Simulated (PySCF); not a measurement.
Molecule: SMILES O, H2O.

Geometry:
| atom | x (Å) | y (Å) | z (Å) |
| --- | --- | --- | --- |
| O1 | -0.041 | 0.397 | 0.000 |
| H2 | -0.730 | -0.276 | 0.000 |
| H3 | 0.771 | -0.120 | 0.000 |

Spin–spin couplings on one PBE0-D3(BJ)/def2-SVP geometry, PySCF, gas phase, non-relativistic, equivalent pairs averaged; isotopes 1H; basis pcJ-1.

Reference values (Hz): 2J(H2,H3) = -7.3 (measured; Green and Yates, arXiv:1403.0524 (values compiled by Lantto, Vaara, Helgaker 2002)).

Question: How do the couplings (Hz) change with the functional? Times are CPU seconds on shared hosts with different chips, so compare them loosely.

Answer: 
```tsv
functional	functions	2J(H2,H3)	abs. error	core-s
HF	47	-24.1	16.8	0.2
LDA	47	-4.8	2.5	0.5
PBE	47	-6.8	0.5	0.7
KT2	47	-12.7	5.4	0.9
B3LYP	47	-9.2	1.9	0.7
PBE0	47	-9.4	2.1	0.6
B97-2	47	-9.4	2.1	0.6
BHandHLYP	47	-13.2	5.9	0.49
CAM-B3LYP	47	-9.4	2.1	0.59
```

Errors compare magnitudes, without vibrational corrections. Closest: PBE; furthest: HF.

Hardware used for the timed runs behind this: one thread of Arm Neoverse V1 (where recorded). Some machines were shared with other jobs.
